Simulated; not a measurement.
**Question.** SrTiO$_{3}$ (cubic perovskite, Pm-3m) is relaxed with the unnamed program at the LDA level (PAW). What lattice parameters of the conventional cell result?

**Answer.** a = 3.855 Å.

**Question.** Is it a metal or does it have a gap at this level?

**Answer.** A gap of 1.86 eV, indirect.

Measured, for comparison: gap (eV) 3.59 [indirect; static lattice; as given in Anna Miglio, Véronique Brousseau-Couture, Emile Godbout et al., npj Computational Materials (2020), arXiv:2011.12765] against 1.86 (no spin–orbit coupling); a (Å) 3.890 [0 K or low temperature; 0 K; as given in D. I. Bilc, R. Orlando, R. Shaltaf et al., Physical Review B (2008), arXiv:0805.0753] against 3.855. The calculation is for a static lattice.

The cell was relaxed with LDA under the symmetry of its start. At this level the phase is dynamically unstable (imaginary phonons). The run is not spin-polarised. Spin–orbit coupling is left out wherever it is not named.

Potentials: the earlier of the program's two PAW sets. The files were generated under PBE; for other functionals the program regenerates the frozen cores, and for LDA and PBEsol the local potential too.
